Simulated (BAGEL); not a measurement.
# CO (carbon monoxide) at PBE0/aug-cc-pVTZ (density fitting with qzvpp-jkfit)

What is the energy change on altering one bond length of CO (carbon monoxide) at PBE0/aug-cc-pVTZ (density fitting with qzvpp-jkfit)? 

The calculation is run with BAGEL 1.2.2.

4 further runs of the same task are left out: 4 set aside as unsound or not needed. Runs told in other sessions of the task aren't counted.

**What was measured.**

From NIST CCCBDB, for the gas: dipole moment 0.11 D.

The results are compared with them further down.

**1. Starting point**

The species is CO (2 atoms), meant as a singlet with charge 0. As SMILES, `[C-]#[O+]`. The shape is that of a PBE0-D4/def2-TZVP optimisation.

Bond lengths: C1–O2 1.123 Å.

**2. A single-point energy at PBE0/aug-cc-pVTZ (density fitting with qzvpp-jkfit)**

calc.json

```json
{ "bagel" : [

{
  "title" : "molecule",
  "basis" : "aug-cc-pvtz.json",
  "df_basis" : "qzvpp-jkfit",
  "angstrom" : "true",
  "geometry" : [
    { "atom" : "C", "xyz" : [       0.479900,      -0.155100,       0.247200 ] },
    { "atom" : "O", "xyz" : [      -0.479900,       0.155100,      -0.247200 ] }
  ]
},

{
  "title" : "ks",
  "xc_func" : "pbe0"
},

{
  "title" : "print",
  "file" : "orbitals.molden",
  "orbitals" : "true"
}

]}
```

The basis set aug-cc-pVTZ is read from a file made from the Basis Set Exchange's data (not shown).

Command:

```console
$ BAGEL_NUM_THREADS=1 BAGEL calc.json > calc.out
```

What it wrote:

```text
* using 1 threads per process

  ===============================================================
  ===============================================================

  *** Geometry ***

  { "atom" : "C", "xyz" : [      0.906880,     -0.293097,      0.467140 ] },
  { "atom" : "O", "xyz" : [     -0.906880,      0.293097,     -0.467140 ] },

  Number of auxiliary basis functions:      152

  Since a DF basis is specified, we compute 2- and 3-index integrals:
    o Being stored without compression. Storage requirement is 0.010 GB

  Number of basis functions:       92
  Number of electrons      :       14

    * METHOD: MOLECULE                             0.10

  *** Kohn-Sham DFT ***

    * Removing 1962 points whose weight is below 1.00e-10
    * Grid points: 27850

  === Nuclear Repulsion ===
    22.6117832932

       - DIIS with orbital gradients will be used.

  === KS iteration (pbe0 / aug-cc-pvtz.json) ===
      0        -93.91733583          0.13419838           0.25
      1        -96.09000473          0.14405763           0.22
      2       -101.49794669          0.13148236           0.34
      3       -113.05707909          0.02422937           0.18
      4       -112.97768692          0.03497638           0.18
      5       -113.14066444          0.02057835           0.18
      6       -113.16018306          0.01849189           0.18
      7       -113.22687248          0.00072972           0.19
      8       -113.22702475          0.00023890           0.23
      9       -113.22704024          0.00002897           0.17
     10       -113.22704040          0.00000321           0.15
     11       -113.22704040          0.00000032           0.15
     12       -113.22704040          0.00000005           0.15
     13       -113.22704040          0.00000001           0.15
    * SCF iteration converged.

    * Permanent dipole moment:
           (    0.039885,    -0.012891,     0.020545) a.u.

    * METHOD: KS                                   3.08

    * METHOD: PRINT                                0.07

  ===============================================================
```

Wall time 3.9 s (1 thread of AMD EPYC, shared host); peak memory 0.15 GiB.

**3. The distorted shape**

input.json

```json
{ "bagel": [

{
  "title": "molecule",
  "basis": "aug-cc-pvtz.json",
  "df_basis": "qzvpp-jkfit",
  "angstrom": true,
  "geometry": [
    { "atom": "C", "xyz": [       1.247744,      -0.403261,       0.642722 ] },
    { "atom": "O", "xyz": [      -0.479900,       0.155100,      -0.247200 ] }
  ]
},

{
  "title": "ks",
  "xc_func": "pbe0"
},

{
  "title": "print",
  "file": "orbitals.molden",
  "orbitals": true
}

]}
```

The basis set aug-cc-pVTZ is read from a file made from the Basis Set Exchange's data (not shown).

Command:

```console
$ BAGEL_NUM_THREADS=1 BAGEL input.json > input.out
```

What it wrote:

```text
* using 1 threads per process

  ===============================================================
  ===============================================================

  *** Geometry ***

  { "atom" : "C", "xyz" : [      2.357894,     -0.762053,      1.214569 ] },
  { "atom" : "O", "xyz" : [     -0.906880,      0.293097,     -0.467140 ] },

  Number of auxiliary basis functions:      152

  Since a DF basis is specified, we compute 2- and 3-index integrals:
    o Being stored without compression. Storage requirement is 0.010 GB

  Number of basis functions:       92
  Number of electrons      :       14

    * METHOD: MOLECULE                             0.11

  *** Kohn-Sham DFT ***

    * Removing 1181 points whose weight is below 1.00e-10
    * Grid points: 28631

  === Nuclear Repulsion ===
    12.5620734121

       - DIIS with orbital gradients will be used.

  === KS iteration (pbe0 / aug-cc-pvtz.json) ===
      0        -95.90722388          0.09190662           0.23
      1        -96.71063570          0.10306582           0.20
      2        -98.05495531          0.08012658           0.22
      3       -105.51590465          0.09833517           0.31
      4       -111.37695262          0.08458391           0.15
      5       -105.52921483          0.09736148           0.16
      6       -107.36890835          0.12039335           0.16
      7       -105.44980942          0.09784841           0.15
      8       -105.82873796          0.08077653           0.15
      9       -112.55206926          0.04121804           0.20
     10       -112.66456179          0.02659328           0.16
     11       -112.79487608          0.01577044           0.16
     12       -112.82834400          0.00977003           0.15
     13       -112.84835121          0.00037580           0.14
     14       -112.84836305          0.00030128           0.14
     15       -112.84837722          0.00013566           0.14
     16       -112.84838041          0.00003780           0.14
     17       -112.84838066          0.00001145           0.14
     18       -112.84838068          0.00000124           0.13
     19       -112.84838068          0.00000038           0.14
     20       -112.84838068          0.00000002           0.17
     21       -112.84838068          0.00000000           0.16
    * SCF iteration converged.

    * Permanent dipole moment:
           (   -0.951864,     0.307635,    -0.490311) a.u.

    * METHOD: KS                                   4.07

    * METHOD: PRINT                                0.08

  ===============================================================
```

Wall time 4.8 s (1 thread of AMD EPYC, shared host); peak memory 0.15 GiB.

**4. Outcome**

Level: PBE0/aug-cc-pVTZ (density fitting with qzvpp-jkfit).

| quantity | value |
| --- | --- |
| first shape: total energy | -113.22704 Eh |
| first shape: dipole moment | 0.12 D |
| first shape: HOMO energy | -10.74 eV |
| first shape: LUMO energy | -0.73 eV |
| first shape: HOMO–LUMO gap | 10.00 eV |
| distorted shape: total energy | -112.84838 Eh |
| distorted shape: dipole moment | 2.83 D |
| distorted shape: HOMO energy | -9.00 eV |
| distorted shape: LUMO energy | -5.47 eV |
| distorted shape: HOMO–LUMO gap | 3.53 eV |
| energy change with the C1–O2 bond stretched from 1.123 to 2.022 Å | 10.304 eV |

With the C1–O2 bond stretched from 1.123 to 2.022 Å the energy rises by 10.30 eV (994 kJ/mol). A restricted reference can't describe the breaking bond well at this length. Experiment gives 0.11 D for the dipole moment (NIST CCCBDB), so the computed value is within 0.01 D.
